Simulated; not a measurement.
**H₂S (triplet): correlated methods under varied settings at distance H1–H2 along a hydrogen transfer = 0.783 Å**

Aim: run H₂S (triplet) at one geometry under a spread of methods and options, and see what each costs and gives.

Computed with an electronic-structure code, Gaussian basis. Level: the settings change from run to run.

5 further runs of the same task are left out: 4 that didn't finish, 1 set aside as unsound or not needed.

**1. What is computed**

The geometry derives from fragments relaxed apart (PBE0/def2-TZVP) and kept rigid, so it is no stationary point. A hydrogen atom is moved between rigid fragments.

3 atoms, charge 0, spin multiplicity 3.

Atoms are counted from 1 here; the program's logs count them from 0.

Bond lengths: H1–H2 0.783 Å, H2–S3 1.609 Å. Angles: H1–H2–S3 180.0°.

**2. MRCISD+Q(8,6)/6-31++G****

in.yaml reads:

```yaml
crystal:
  periodic: [false, false, false]
  atoms:
    - {symbol: H, position_ang: [0.000000, 0.000000, -1.058333]}
    - {symbol: H, position_ang: [0.000000, 0.000000, -0.275333]}
    - {symbol: S, position_ang: [0.000000, 0.000000, 1.333667]}
basis:
  gaussian: {orbitals: "6-31++G**"}
magnetization: {spin_polarized: false, initial_magnetization: 2}
correlation: {method: fic_mrcisd_q, electrons: outside_noble_gas, active_space: {window: {electrons: 8, orbitals: 6}, states: [{multiplicity: 3, weights: [0.5, 0.5, 1, 0.5]}, {multiplicity: 5, weights: [1]}]}}
```

Started as:

```console
dft run in.yaml --threads 1 --pin off --events-out ev --progress --plain --max-ram 2393MiB
```

Standard output (excerpt; [...] marks lines left out):

```text
Functional definition: HF
  name "HF"
  cite "Fock, Z. Phys. 61, 126 (1930) doi:10.1007/BF01340294"
  parent pbe
[...]
512 factors; integrals over basis functions are off by at most 2.3e-7 eV
[...]
mean field -10845.31039381 eV, -398.5578057571 hartree, gradient 2.2e-6 eV, S^2 2.000000; 9 other end points of the search recorded, 0 dependent functions left out
reference -10845.31039381 eV, -398.5578057571 hartree; 10, 8 occupied and 25, 27 virtual orbitals, 512 factors
state -10845.14784972 eV, -398.5518323721 hartree
state -10845.14784972 eV, -398.5518323721 hartree
state -10844.34098431 eV, -398.5221806151 hartree
state -10838.46300174 eV, -398.3061687400 hartree
contracted CI cycle   1: correlation 0.00000000 eV, 0.0000000000 hartree, residual 1.63e1 eV
contracted CI cycle   2: correlation -3.73166722 eV, -0.1371362409 hartree, residual 3.03e0 eV
contracted CI cycle   3: correlation -3.90218738 eV, -0.1434027412 hartree, residual 6.51e-1 eV
contracted CI cycle   4: correlation -3.90902175 eV, -0.1436538996 hartree, residual 1.57e-1 eV
contracted CI cycle   5: correlation -3.90946177 eV, -0.1436700701 hartree, residual 3.38e-2 eV
contracted CI cycle   6: correlation -3.90948016 eV, -0.1436707459 hartree, residual 6.81e-3 eV
contracted CI cycle   7: correlation -3.90948089 eV, -0.1436707726 hartree, residual 1.42e-3 eV
contracted CI cycle   8: correlation -3.90948092 eV, -0.1436707738 hartree, residual 2.91e-4 eV
[...]
contracted CI cycle   2: correlation -3.77635077 eV, -0.1387783312 hartree, residual 2.61e0 eV
contracted CI cycle   3: correlation -3.90211697 eV, -0.1434001538 hartree, residual 5.97e-1 eV
contracted CI cycle   4: correlation -3.90850169 eV, -0.1436347880 hartree, residual 1.59e-1 eV
contracted CI cycle   5: correlation -3.90898657 eV, -0.1436526069 hartree, residual 4.25e-2 eV
contracted CI cycle   6: correlation -3.90901950 eV, -0.1436538172 hartree, residual 1.03e-2 eV
contracted CI cycle   7: correlation -3.90902171 eV, -0.1436538982 hartree, residual 3.06e-3 eV
contracted CI cycle   8: correlation -3.90902195 eV, -0.1436539071 hartree, residual 1.16e-3 eV
state -10838.46300174 eV, -398.3061687400 hartree; corrected -10842.69888308 eV, -398.4618345079 hartree
state -10839.08011888 eV, -398.3288473766 hartree
contracted CI cycle   1: correlation 0.00000000 eV, 0.0000000000 hartree, residual 1.54e1 eV
contracted CI cycle   2: correlation -3.70897833 eV, -0.1363024395 hartree, residual 2.52e0 eV
contracted CI cycle   3: correlation -3.81938057 eV, -0.1403596470 hartree, residual 5.74e-1 eV
contracted CI cycle   4: correlation -3.82526635 eV, -0.1405759456 hartree, residual 1.41e-1 eV
contracted CI cycle   5: correlation -3.82564790 eV, -0.1405899673 hartree, residual 3.37e-2 eV
contracted CI cycle   6: correlation -3.82567290 eV, -0.1405908859 hartree, residual 9.86e-3 eV
contracted CI cycle   7: correlation -3.82567544 eV, -0.1405909791 hartree, residual 3.93e-3 eV
contracted CI cycle   8: correlation -3.82567576 eV, -0.1405909909 hartree, residual 1.10e-3 eV
state -10839.08011888 eV, -398.3288473766 hartree; corrected -10843.20841138 eV, -398.4805593276 hartree
Total energy: -10846.37462113 eV, -398.5969153899 hartree
```

Run time: 2 s. Hardware: 1 thread of Arm Neoverse V1, shared host.

From the report: 56 determinants; active occupations (of the averaged states) 2.00, 2.00, 1.29, 1.14, 1.14, 0.43.

**3. MRCISD+Q(relaxed)(4,3)/def2-mTZVP**

in.yaml reads:

```yaml
crystal:
  periodic: [false, false, false]
  atoms:
    - {symbol: H, position_ang: [0.000000, 0.000000, -1.058333]}
    - {symbol: H, position_ang: [0.000000, 0.000000, -0.275333]}
    - {symbol: S, position_ang: [0.000000, 0.000000, 1.333667]}
basis:
  gaussian: {orbitals: def2-mTZVP}
magnetization: {spin_polarized: false, initial_magnetization: 2}
correlation: {method: fic_mrcisd_q_relaxed, electrons: outside_noble_gas, active_space: {window: {electrons: 4, orbitals: 3}}}
scf: {lower_state_search: light}
```

Launched as before.

Standard output (excerpt; [...] marks lines left out):

```text
Functional definition: HF
  name "HF"
  cite "Fock, Z. Phys. 61, 126 (1930) doi:10.1007/BF01340294"
  parent pbe
[...]
266 factors; integrals over basis functions are off by at most 1.0e-3 eV
[...]
mean field -10845.82573312 eV, -398.5767441274 hartree, gradient 2.8e-6 eV, S^2 2.000000; 9 other end points of the search recorded, 0 dependent functions left out
reference -10845.82573312 eV, -398.5767441274 hartree; 10, 8 occupied and 18, 20 virtual orbitals, 266 factors
state -10845.82573312 eV, -398.5767441274 hartree
contracted CI cycle   1: correlation 0.00000000 eV, 0.0000000000 hartree, residual 1.55e1 eV
contracted CI cycle   2: correlation -3.63516307 eV, -0.1335897787 hartree, residual 2.29e0 eV
contracted CI cycle   3: correlation -3.73345137 eV, -0.1372018071 hartree, residual 5.69e-1 eV
contracted CI cycle   4: correlation -3.73931632 eV, -0.1374173401 hartree, residual 1.41e-1 eV
contracted CI cycle   5: correlation -3.73989750 eV, -0.1374386981 hartree, residual 5.50e-2 eV
contracted CI cycle   6: correlation -3.73996772 eV, -0.1374412785 hartree, residual 1.65e-2 eV
contracted CI cycle   7: correlation -3.73997233 eV, -0.1374414480 hartree, residual 4.23e-3 eV
contracted CI cycle   8: correlation -3.73997264 eV, -0.1374414593 hartree, residual 1.16e-3 eV
state -10845.82573312 eV, -398.5767441274 hartree; corrected -10849.83377140 eV, -398.7240368176 hartree
WARN: 1 active orbitals are nearly empty or full. The corrections depend on them more than the energy does, and are more stable in an active space without them
Total energy: -10849.83377140 eV, -398.7240368176 hartree
```

It took 0.63 s on 1 thread of Arm Neoverse V1, shared host.

From the report: 2 determinants; active occupations 2.00, 1.00, 1.00. The report marks this result as in doubt.

**4. BCCD on ROHF/def2-mTZVP**

in.yaml, as its differences from that of step 3:

```diff
@@ -9,3 +9,4 @@
 magnetization: {spin_polarized: false, initial_magnetization: 2}
-correlation: {method: fic_mrcisd_q_relaxed, electrons: outside_noble_gas, active_space: {window: {electrons: 4, orbitals: 3}}}
-scf: {lower_state_search: light}
+correlation: {method: bccd, electrons: outside_noble_gas}
+scf: {lower_state_search: off}
+output: {forces: true}
```

The command is unchanged.

Standard output (excerpt; [...] marks lines left out):

```text
Functional definition: HF
  name "HF"
  cite "Fock, Z. Phys. 61, 126 (1930) doi:10.1007/BF01340294"
  parent pbe
[...]
266 factors; integrals over basis functions are off by at most 1.0e-3 eV
[...]
mean field -10845.82573312 eV, -398.5767441274 hartree, gradient 2.8e-6 eV, S^2 2.000000; 0 other end points of the search recorded, 0 dependent functions left out
5 core orbitals not correlated: weight in the atoms' cores, before any rotation towards them, 1.000 or more for the frozen orbitals, at most 0.000 for the correlated occupied ones
reference -10845.82573312 eV, -398.5767441274 hartree; 5, 3 occupied and 18, 20 virtual orbitals, 266 factors
second order -3.11247100 eV of doubles, -0.11643066 eV of singles
cycle   1  -3.74560707 eV  change   -5.1e-1 eV  update   5.1e-2
[...]
cycle  11  -3.90900655 eV  change   -1.2e-7 eV  update   4.3e-7
[...]
Total energy: -10849.73473967 eV, -398.7203974684 hartree
Atom 0 at     0.000000     0.000000    -1.058333 Å, force    -0.000000     0.000000    -0.872241 eV/Å
Atom 1 at     0.000000     0.000000    -0.275333 Å, force    -0.000000    -0.000000    -1.595518 eV/Å
Atom 2 at     0.000000     0.000000     1.333667 Å, force     0.000000    -0.000000     2.467758 eV/Å
Dipole moment:     0.000000    -0.000000    -0.133151 e Å
Checks for a lower state left out: starts, cluster_reference, orbital_swaps, neighbouring_geometries, increment
```

Wall time 0.75 s (1 thread of Arm Neoverse V1, shared host).

From the report: correlation -3.9090 eV; largest double amplitude 0.06.

**5. MRCISD+Q(relaxed)(4,4)/def2-mTZVP**

in.yaml, as its differences from that of step 4:

```diff
@@ -9,4 +9,2 @@
 magnetization: {spin_polarized: false, initial_magnetization: 2}
-correlation: {method: bccd, electrons: outside_noble_gas}
-scf: {lower_state_search: off}
-output: {forces: true}
+correlation: {method: fic_mrcisd_q_relaxed, electrons: outside_noble_gas, active_space: {window: {electrons: 4, orbitals: 4}, states: [{multiplicity: 3, weights: [1, 1, 0.5]}, {multiplicity: 5, weights: [1]}], root: 0}}
```

Launched as before.

Standard output (excerpt; [...] marks lines left out):

```text
Functional definition: HF
  name "HF"
  cite "Fock, Z. Phys. 61, 126 (1930) doi:10.1007/BF01340294"
  parent pbe
[...]
396 factors; integrals over basis functions are off by at most 1.4e-7 eV
[...]
mean field -10845.82574537 eV, -398.5767445777 hartree, gradient 2.8e-6 eV, S^2 2.000000; 9 other end points of the search recorded, 0 dependent functions left out
reference -10845.82574537 eV, -398.5767445777 hartree; 10, 8 occupied and 18, 20 virtual orbitals, 396 factors
state -10845.70026184 eV, -398.5721331429 hartree
state -10845.70026184 eV, -398.5721331429 hartree
state -10844.92353594 eV, -398.5435889925 hartree
contracted CI cycle   1: correlation 0.00000000 eV, 0.0000000000 hartree, residual 1.57e1 eV
contracted CI cycle   2: correlation -3.70232573 eV, -0.1360579610 hartree, residual 2.73e0 eV
[...]
contracted CI cycle   2: correlation -3.82571776 eV, -0.1405925344 hartree, residual 2.32e0 eV
contracted CI cycle   3: correlation -3.95627812 eV, -0.1453905393 hartree, residual 7.52e-1 eV
contracted CI cycle   4: correlation -3.97669091 eV, -0.1461406955 hartree, residual 3.40e-1 eV
contracted CI cycle   5: correlation -3.97958081 eV, -0.1462468973 hartree, residual 1.12e-1 eV
contracted CI cycle   6: correlation -3.97987672 eV, -0.1462577717 hartree, residual 4.13e-2 eV
contracted CI cycle   7: correlation -3.97991612 eV, -0.1462592198 hartree, residual 1.50e-2 eV
contracted CI cycle   8: correlation -3.97992076 eV, -0.1462593901 hartree, residual 5.02e-3 eV
contracted CI cycle   9: correlation -3.97992122 eV, -0.1462594070 hartree, residual 1.52e-3 eV
contracted CI cycle  10: correlation -3.97992127 eV, -0.1462594089 hartree, residual 5.21e-4 eV
state -10837.10075734 eV, -398.2561071817 hartree; corrected -10841.56154273 eV, -398.4200380208 hartree
Total energy: -10849.82402758 eV, -398.7236787389 hartree
```

It took 1.1 s on 1 thread of Arm Neoverse V1, shared host.

From the report: 8 determinants; active occupations (of the averaged states) 1.29, 1.29, 1.14, 0.29.

**6. BCCD on ROHF/def2-TZVP**

in.yaml reads:

```yaml
crystal:
  periodic: [false, false, false]
  atoms:
    - {symbol: H, position_ang: [0.000000, 0.000000, -1.058333]}
    - {symbol: H, position_ang: [0.000000, 0.000000, -0.275333]}
    - {symbol: S, position_ang: [0.000000, 0.000000, 1.333667]}
basis:
  gaussian: {orbitals: def2-TZVP}
magnetization: {spin_polarized: false, initial_magnetization: 2}
correlation: {method: bccd, electrons: valence}
accuracy: high
scf: {lower_state_search: full}
output: {forces: true}
```

Same command.

Standard output (excerpt; [...] marks lines left out):

```text
Functional definition: HF
  name "HF"
  cite "Fock, Z. Phys. 61, 126 (1930) doi:10.1007/BF01340294"
  parent pbe
[...]
643 factors; integrals over basis functions are off by at most 3.9e-9 eV
[...]
mean field -10846.00614004 eV, -398.5833739596 hartree, gradient 4.1e-8 eV, S^2 2.000000; 13 other end points of the search recorded, 0 dependent functions left out
[...]
determinant -10846.00614004 eV, -398.5833739596 hartree, with singles and doubles -10851.32081402 eV, -398.7786846257 hartree
determinant -10845.10445006 eV, -398.5502374641 hartree, with singles and doubles -10850.24954074 eV, -398.7393160589 hartree
5 core orbitals not correlated: weight in the atoms' cores, before any rotation towards them, 1.000 or more for the frozen orbitals, at most 0.000 for the correlated occupied ones
reference -10846.00614004 eV, -398.5833739596 hartree; 5, 3 occupied and 39, 41 virtual orbitals, 643 factors
second order -4.34683361 eV of doubles, -0.13455014 eV of singles
cycle   1  -5.27455118 eV  change   -2.5e-1 eV  update   1.3e-2
[...]
cycle  19  -5.27814170 eV  change   2.9e-10 eV  update  5.3e-10
[...]
Total energy: -10851.28428174 eV, -398.7773420893 hartree
Atom 0 at     0.000000     0.000000    -1.058333 Å, force     0.000000    -0.000000    -0.720148 eV/Å
Atom 1 at     0.000000     0.000000    -0.275333 Å, force    -0.000000     0.000000    -1.358910 eV/Å
Atom 2 at     0.000000     0.000000     1.333667 Å, force    -0.000000    -0.000000     2.079057 eV/Å
Dipole moment:    -0.000000     0.000000    -0.116433 e Å
```

It took 8.5 s on 1 thread of Arm Neoverse V1, shared host; peak memory 0.26 GiB.

From the report: correlation -5.2781 eV; largest double amplitude 0.05.

**7. BCCD(T) on UHF/def2-TZVP**

in.yaml reads:

```yaml
crystal:
  periodic: [false, false, false]
  atoms:
    - {symbol: H, position_ang: [0.000000, 0.000000, -1.058333]}
    - {symbol: H, position_ang: [0.000000, 0.000000, -0.275333]}
    - {symbol: S, position_ang: [0.000000, 0.000000, 1.333667]}
basis:
  gaussian: {orbitals: def2-TZVP}
magnetization: {spin_polarized: true, initial_magnetization: 2}
correlation: {method: bccd_t, electrons: valence}
output: {forces: true}
```

Launched as before.

Standard output (excerpt; [...] marks lines left out):

```text
Functional definition: HF
  name "HF"
  cite "Fock, Z. Phys. 61, 126 (1930) doi:10.1007/BF01340294"
  parent pbe
[...]
313 factors; integrals over basis functions are off by at most 2.0e-3 eV
[...]
mean field -10846.26601786 eV, -398.5929242934 hartree, gradient 6.6e-6 eV, S^2 2.029465; 9 other end points of the search recorded, 0 dependent functions left out
determinant -10846.26601786 eV, -398.5929242934 hartree, with singles and doubles -10851.31897741 eV, -398.7786171317 hartree
determinant -10845.27187879 eV, -398.5563903562 hartree, with singles and doubles -10850.25368706 eV, -398.7394684333 hartree
5 core orbitals not correlated: weight in the atoms' cores, before any rotation towards them, 1.000 or more for the frozen orbitals, at most 0.000 for the correlated occupied ones
reference -10846.26601786 eV, -398.5929242934 hartree; 5, 3 occupied and 39, 41 virtual orbitals, 313 factors
second order -4.19046757 eV of doubles, -0.00000000 eV of singles
cycle   1  -5.01411920 eV  change   -2.4e-1 eV  update   1.3e-2
[...]
cycle  11  -5.02097449 eV  change   -1.3e-7 eV  update   2.8e-7
perturbative correction -0.17185751 eV, -0.0063156471 hartree
[...]
Total energy: -10851.45884987 eV, -398.7837573496 hartree
Atom 0 at     0.000000     0.000000    -1.058333 Å, force     0.000000     0.000000    -0.781569 eV/Å
Atom 1 at     0.000000     0.000000    -0.275333 Å, force    -0.000000    -0.000000    -1.233121 eV/Å
Atom 2 at     0.000000     0.000000     1.333667 Å, force    -0.000000     0.000000     2.014689 eV/Å
Dipole moment:    -0.000000    -0.000000    -0.118620 e Å
```

Wall time 3.9 s (1 thread of Arm Neoverse V1, shared host).

From the report: ⟨S²⟩ of the determinant 2.029 (pure triplet: 2.00); correlation -5.1928 eV; largest double amplitude 0.05.

**8. BCCD on ROHF/6-31G**

in.yaml reads:

```yaml
crystal:
  periodic: [false, false, false]
  atoms:
    - {symbol: H, position_ang: [0.000000, 0.000000, -1.058333]}
    - {symbol: H, position_ang: [0.000000, 0.000000, -0.275333]}
    - {symbol: S, position_ang: [0.000000, 0.000000, 1.333667]}
basis:
  gaussian: {orbitals: 6-31G}
magnetization: {spin_polarized: false, initial_magnetization: 2}
correlation: {method: bccd, electrons: all}
```

Same command.

Standard output (excerpt; [...] marks lines left out):

```text
Functional definition: HF
  name "HF"
  cite "Fock, Z. Phys. 61, 126 (1930) doi:10.1007/BF01340294"
  parent pbe
[...]
204 factors; integrals over basis functions are off by at most 8.8e-4 eV
[...]
mean field -10845.01753175 eV, -398.5470432749 hartree, gradient 1.3e-6 eV, S^2 2.000000; 9 other end points of the search recorded, 0 dependent functions left out
[...]
determinant -10845.01753175 eV, -398.5470432749 hartree, with singles and doubles -10846.64634148 eV, -398.6069009286 hartree
determinant -10844.09978795 eV, -398.5133168123 hartree, with singles and doubles -10845.51664597 eV, -398.5653853841 hartree
reference -10845.01753175 eV, -398.5470432749 hartree; 10, 8 occupied and 7, 9 virtual orbitals, 204 factors
second order -1.18367857 eV of doubles, -0.05542326 eV of singles
cycle   1  -1.63030692 eV  change   -1.5e-3 eV  update   4.2e-3
[...]
cycle   7  -1.62740944 eV  change   -1.2e-5 eV  update   5.9e-6
Total energy: -10846.64494119 eV, -398.6068494687 hartree
```

Run time: 0.6 s. Hardware: 1 thread of Arm Neoverse V1, shared host.

From the report: correlation -1.6274 eV; largest double amplitude 0.06.

**9. CCSDT on UHF/aug-cc-pVDZ**

in.yaml reads:

```yaml
crystal:
  periodic: [false, false, false]
  atoms:
    - {symbol: H, position_ang: [0.000000, 0.000000, -1.058333]}
    - {symbol: H, position_ang: [0.000000, 0.000000, -0.275333]}
    - {symbol: S, position_ang: [0.000000, 0.000000, 1.333667]}
basis:
  gaussian: {orbitals: aug-cc-pVDZ}
magnetization: {spin_polarized: true, initial_magnetization: 2}
correlation: {method: ccsdt, electrons: outside_noble_gas}
output: {forces: true}
```

Launched as before.

Standard output (excerpt; [...] marks lines left out):

```text
Functional definition: HF
  name "HF"
  cite "Fock, Z. Phys. 61, 126 (1930) doi:10.1007/BF01340294"
  parent pbe
[...]
714 factors; integrals over basis functions are off by at most 2.0e-7 eV
[...]
mean field -10846.09831969 eV, -398.5867614991 hartree, gradient 1.1e-6 eV, S^2 2.026923; 8 other end points of the search recorded, 0 dependent functions left out
determinant -10846.09831969 eV, -398.5867614991 hartree, with singles and doubles -10850.37571596 eV, -398.7439529126 hartree
determinant -10845.11045294 eV, -398.5504580656 hartree, with singles and doubles -10849.34819966 eV, -398.7061923852 hartree
5 core orbitals not correlated: weight in the atoms' cores, before any rotation towards them, 1.000 or more for the frozen orbitals, at most 0.000 for the correlated occupied ones
reference -10846.09831969 eV, -398.5867614991 hartree; 5, 3 occupied and 35, 37 virtual orbitals, 714 factors
second order -3.52064037 eV of doubles, -0.00000000 eV of singles
cycle   1  -4.06907889 eV  change   -5.5e-1 eV  update   5.9e-2
[...]
cycle  15  -4.38539823 eV  change    5.0e-7 eV  update   3.5e-7
[...]
Total energy: -10850.48371792 eV, -398.7479219116 hartree
Atom 0 at     0.000000     0.000000    -1.058333 Å, force    -0.000000     0.000000    -1.324850 eV/Å
Atom 1 at     0.000000     0.000000    -0.275333 Å, force     0.000000    -0.000000    -0.766733 eV/Å
Atom 2 at     0.000000     0.000000     1.333667 Å, force     0.000000    -0.000000     2.091583 eV/Å
Dipole moment:    -0.000000     0.000000    -0.100008 e Å
```

Wall time 61 s (1 thread of Arm Neoverse V1, shared host); peak memory 0.73 GiB.

From the report: ⟨S²⟩ of the determinant 2.027 (pure triplet: 2.00); correlation -4.3854 eV; T1 0.014; largest double amplitude 0.05.

**10. The runs in one table**

 † marks a result that the program doubts.

```csv
level,correlated,functions,energy (eV),time
"MRCISD+Q(8,6)/6-31++G** (mean of several states)",outside noble gas,35,-10846.3746,2 s
"MRCISD+Q(relaxed)(4,3)/def2-mTZVP †",outside noble gas,28,-10849.8338,0.63 s
BCCD on ROHF/def2-mTZVP,outside noble gas,28,-10849.7347,0.75 s
"MRCISD+Q(relaxed)(4,4)/def2-mTZVP (lowest root of an average)",outside noble gas,28,-10849.8240,1.1 s
BCCD on ROHF/def2-TZVP,valence,49,-10851.2843,8.5 s
BCCD(T) on UHF/def2-TZVP,valence,49,-10851.4588,3.9 s
BCCD on ROHF/6-31G,all,17,-10846.6449,0.6 s
CCSDT on UHF/aug-cc-pVDZ,outside noble gas,45,-10850.4837,61 s
```

**11. Results**

| quantity | value |
| --- | --- |
| runs | 8 |
| quickest | BCCD on ROHF/6-31G, 0.6 s |
| slowest | CCSDT on UHF/aug-cc-pVDZ, 61 s |

In words: Total energies in different bases, with other cores or another treatment of relativity can't be set against each other. CCSDT on UHF/aug-cc-pVDZ took 101 times as long as BCCD on ROHF/6-31G; the jobs differ in more than the method.
